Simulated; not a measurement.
2H MoS2 was calculated with revPBE (PAW).

Numerical settings: plane-wave cutoff 520 eV, 12×12×4 k mesh (along the axes of the cell as run), Fermi–Dirac smearing 0.01 eV, no spin polarisation, scalar-relativistic PAW data made under PBE.

Response to compression and expansion:

Shape and atoms are relaxed at each volume.

```tsv
V (Å³/atom)	P (GPa)	direct gap at Γ (eV)	smallest gap on the k mesh (eV)	c (Å)
25.326	0.02	2.603	1.501	17.102
25.854	0.01	2.613	1.512	17.459
26.381	0.00	2.620	1.518	17.813
26.909	-0.01	2.627	1.525	18.169
27.437	-0.02	2.632	1.530	18.522
```

The fundamental gap (1.52 eV at 26.381 Å³/atom, where the relaxation stopped, with added k points) lies elsewhere than Γ–Γ.

Measured, for comparison: band gap 1.23 eV (room temperature, no zero-point or thermal correction, bulk 2H, our sources range from 1.23 to 1.29; as tabulated in Bastos et al. (2019), arXiv:1903.08112).

Note: revPBE has no dispersion term and hardly binds the layers. The relaxation began at 17.73 Å³/atom and drifted to 26.38 Å³/atom, where the energy is almost flat in the layer spacing. All rows therefore describe nearly separate layers, not bulk 2H MoS2 at its real spacing, and their gaps are not like for like with the measured bulk gap.

Spin–orbit coupling is not included.

The program is a quantum-chemistry and plane-wave code.
